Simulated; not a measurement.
We consider chalcopyrite CuGaS2, described by r²SCAN (plane waves, PAW).

Run with plane-wave cutoff 560 eV, 10×10×10 k mesh, Fermi–Dirac smearing 0.01 eV, no spin polarisation, scalar-relativistic PAW data made under PBE.

Shape and atoms are relaxed at each volume.

The direct gap at Γ against volume; x = 100 ln(V/18.588 Å³). One gap is withheld.

```csv
V (Å³/atom),x,gap (eV)
17.844,-4.08,?
18.216,-2.02,1.363
18.588,0.00,1.251
18.960,1.98,1.145
19.331,3.92,1.044
```

Question: Fit a straight line to the rows shown, give the volume deformation potential and predict the withheld gap.

Answer: Means of the 4 rows: x̄ = 0.970, ȳ = 1.2007 eV. Σ(x − x̄)(y − ȳ) = -1.0526 and Σ(x − x̄)² = 19.604, so the slope is -0.0537 eV per unit of x, and dE_g/d ln V = -5.4 eV. At x = -4.08: 1.2007 + (-0.0537) × (-4.08 − (0.970)) = 1.472 eV. The run gives 1.479 eV, 0.007 eV above the line, as the curve bends the same way over all rows.

Measured, for comparison: band gap 2.5 eV (temperature not stated, no zero-point or thermal correction, direct or pseudo-direct at Γ; as tabulated in Ghosh et al. (2024), arXiv:2401.16805).

Spin–orbit coupling is not included.

Note: the bulk modulus comes from volumes at which shape and atoms were relaxed.

The program is a code for electronic structure.
